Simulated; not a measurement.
In plane-wave PAW PBE, Li in the bcc (W type) structure (Im-3m) relaxes to a = 3.435 Å.

Electronic character: metallic (no gap).

An equation-of-state fit gives a bulk modulus of 13.9 GPa.

Measured, for comparison: a (Å) 3.449 [static lattice; 0 K; as given in Gábor I. Csonka, John P. Perdew, Adrienn Ruzsinszky et al., Physical Review B (2009), arXiv:0903.4037] against 3.435; B₀ (GPa) 13.8 [static lattice; 0 K; as given in H. Levämäki, M. P. J. Punkkinen, K. Kokko et al., Physical Review B (2014), arXiv:1402.3671] against 13.9. The calculation is for a static lattice.

Symmetry was held in the PBE relaxation.

Potentials: the earlier of the program's two PAW sets.
